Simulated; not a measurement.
## How well does each level of theory give the Born effective charge (magnitude) of rock-salt LiCl?

Reference value: 1.23 e (measured, temperature not stated, no zero-point or thermal correction; as tabulated in Shukla (2000), arXiv:cond-mat/0002285).

```tsv
level (code)	value (e)	cell (Å³/atom)
LDA	…	15.29
PBE	1.19	17.08
PBEsol	1.17	16.23
r²SCAN	1.17	16.70
```

Complete the blanks.


- LDA, value (e): 1.16

Differences against the reference: LDA -5.7 %, PBE -3.3 %, PBEsol -4.9 %, r²SCAN -4.9 %.

Of these levels PBE (-3.3 %) comes nearest. Farthest off: LDA (-5.7 %), PBEsol (-4.9 %), r²SCAN (-4.9 %). Within 10 %: LDA, PBE, PBEsol, r²SCAN. All 4 levels lie below the reference.

The reference has no zero-point or thermal correction, while the calculations are for a static lattice, so the differences are not the levels' errors alone.  Each level is taken at its own relaxed cell. Cutoffs differ between the levels. The program's density-functional and Hartree–Fock values are scalar-relativistic unless marked +SOC, with PAW data made under PBE.

Differences are worked out from the printed values.
